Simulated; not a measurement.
In r²SCAN+D4 in a plane-wave PAW code, C in the diamond structure (Fd-3m) relaxes to a = 3.555 Å. C has 4 nearest neighbours from 1.54 Å (tetrahedral).

The Kohn–Sham gap is 4.37 eV (indirect). The valence maximum lies at Γ and the conduction minimum on the Γ–X line, 72 % of the way from Γ (6 equivalent valleys).

The bulk modulus is 455 GPa. The relaxed-ion elastic constants in GPa are C11 = 1120, C12 = 123, C44 = 593. The elastic constants imply a Debye temperature near 2280 K.

Measured, for comparison: gap (eV) 5.48 [0 K or low temperature; as given in arXiv:1206.3780] against 4.37; a (Å) 3.553 [static lattice; 0 K; as given in Daniel Mejia-Rodriguez, S. B. Trickey, Physical review. B. (2018), arXiv:1807.09216] against 3.555; B₀ (GPa) 455 [static lattice; 0 K; as given in Daniel Mejia-Rodriguez, S. B. Trickey, Physical review. B. (2018), arXiv:1807.09216] against 455. The calculation is for a static lattice.

The cell was relaxed with r²SCAN+D4 under the symmetry of its start.

Potentials: the later of the program's two PAW sets.
